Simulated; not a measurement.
Chalcopyrite AgGaS2 was calculated with r²SCAN (PAW).

Settings: plane-wave cutoff 560 eV, 8×8×8 k mesh, Fermi–Dirac smearing 0.01 eV, no spin polarisation, scalar-relativistic PAW data made under PBE.

Cell (relaxed at this level):

```cif
data_Ag4Ga4S8
_chemical_formula_sum 'Ga4 Ag4 S8'
_space_group_name_H-M_alt 'I-42d'
_space_group_IT_number 122
_space_group_name_Hall 'I -4 2bw'
_cell_length_a 5.75737
_cell_length_b 5.75737
_cell_length_c 10.38882
_cell_angle_alpha 90.000
_cell_angle_beta 90.000
_cell_angle_gamma 90.000
loop_
_atom_site_label
_atom_site_type_symbol
_atom_site_symmetry_multiplicity
_atom_site_Wyckoff_symbol
_atom_site_fract_x
_atom_site_fract_y
_atom_site_fract_z
_atom_site_occupancy
Ga1 Ga 4 b 0.00000 0.00000 0.50000 1
Ag1 Ag 4 a 0.00000 0.00000 0.00000 1
S1 S 8 d 0.28936 0.25000 0.12500 1
```
(The calculation used a cell of 8 atoms; values per cell refer to that cell.)

Question: What does this level give for the bulk modulus B0, band gap and pressure derivative B′ of the bulk modulus?

Answer: 
- bulk modulus B0 = 68.3 GPa
- band gap = 1.57 eV
- pressure derivative B′ of the bulk modulus = 4.7

Measured, for comparison: band gap 2.73 eV (temperature not stated, not corrected to a static lattice, direct or pseudo-direct at Γ; as tabulated in Ghosh et al. (2024), arXiv:2401.16805); bulk modulus 67 GPa (temperature not stated, not corrected to a static lattice, our sources range from 60.0 to 72.2; as tabulated in Toher et al. (2017), arXiv:1611.05714). Computed (rounded) less measured: bulk modulus not scored (sources differ).

Note: the bulk modulus comes from volumes at which shape and atoms were relaxed.

Spin–orbit coupling is not included.

It cost roughly 50 core-minutes of CPU time.
